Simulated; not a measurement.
1T (CdI2-type) HfS2

Calculation: r²SCAN0 (plane waves, PAW).

Settings: plane-wave cutoff 520 eV, 9×9×4 k mesh (along the axes of the cell as run), Fermi–Dirac smearing 0.01 eV, scalar-relativistic PAW data made under PBE.

Cell (measured lattice):

```cif
data_HfS2
_chemical_formula_sum 'Hf1 S2'
_space_group_name_H-M_alt 'P-3m1'
_space_group_IT_number 164
_space_group_name_Hall '-P 3 2"'
_cell_length_a 3.63500
_cell_length_b 3.63500
_cell_length_c 5.83700
_cell_angle_alpha 90.000
_cell_angle_beta 90.000
_cell_angle_gamma 120.000
loop_
_atom_site_label
_atom_site_type_symbol
_atom_site_symmetry_multiplicity
_atom_site_Wyckoff_symbol
_atom_site_fract_x
_atom_site_fract_y
_atom_site_fract_z
_atom_site_occupancy
Hf1 Hf 1 a 0.00000 0.00000 0.00000 1
S1 S 2 d 0.33333 0.66667 0.24471 1
```

For 1T (CdI2-type) HfS2, the band gap is 2.75 eV and the smallest direct gap on the k points sampled is 3.74 eV.

Measured, for comparison: band gap 1.8 eV (temperature not stated, no zero-point or thermal correction, fundamental, indirect, our sources range from 1.80 to 1.96; as tabulated in Rybak et al. (2022), arXiv:2210.12074).

Note: cell and atoms aren't relaxed at this level (largest force component 0.04 eV/Å, pressure 1.0 GPa).

Spin–orbit coupling is not included.
